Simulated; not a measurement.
In PBE+D3(BJ) in a plane-wave PAW code, Ag in the fcc (Cu type) structure (Fm-3m) relaxes to a = 4.073 Å. Ag has 12 nearest neighbours from 2.88 Å (cuboctahedral).

Electronic character: metallic (no gap).

The bulk modulus is 110 GPa. The relaxed-ion elastic constants in GPa are C11 = 135, C12 = 99.4, C44 = 51.3. The elastic constants imply a Debye temperature near 233 K.

Measured, for comparison: a (Å) 4.062 [static lattice; 0 K; as given in Daniel Mejia-Rodriguez, S. B. Trickey, Physical review. B. (2018), arXiv:1807.09216] against 4.073; B₀ (GPa) 110 [static lattice; 0 K; as given in H. Levämäki, M. P. J. Punkkinen, K. Kokko et al., Physical Review B (2014), arXiv:1402.3671] against 110; C11 (GPa) 131 [0 K or low temperature; 0 K; as given in Changle Li, Song Lu, Levente Vitos, Scripta Materialia (2021), arXiv:2102.01972] against 135. The calculation is for a static lattice.

Symmetry was held in the PBE+D3(BJ) relaxation. The run is not spin-polarised. The pairwise dispersion correction was not fitted to metals. As this level gives no gap, shear constants depend on the k-mesh and smearing (Fermi–Dirac, 0.1 eV here). Spin–orbit coupling is left out wherever it is not named.

Potentials: the later of the program's two PAW sets.
